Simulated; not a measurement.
For bcc W, revPBE (PAW) gives:

equilibrium lattice constant a: 3.193 Å
bulk modulus B0: 296 GPa

Task: What does HSE06-D3(BJ) (PAW) give for the same quantities?

Result: 
- lattice constant a: 3.130 Å (decreases by 2.0 %)
- bulk modulus: 360 GPa (goes up by 22 %)

For comparison: lattice constant a 3.16 Å (measured, static lattice: zero-point anharmonic expansion removed; as tabulated in Mejia-Rodriguez and Trickey (2018), arXiv:1807.09216); bulk modulus 312 GPa (measured, zero-point energy and finite temperature contributions removed, our sources range from 300 to 328; as tabulated in doi:10.1021/acs.jctc.3c00612).

Changes are worked out from the printed values.

Unless a cell is named, each level is at its own relaxed cell (revPBE 16.28, HSE06-D3(BJ) 15.33 Å³/atom).

Levels without +SOC leave out spin–orbit coupling, which shifts energies and cells of such heavy elements.

The program's density-functional and Hartree–Fock values are scalar-relativistic unless marked +SOC, with PAW data made under PBE.
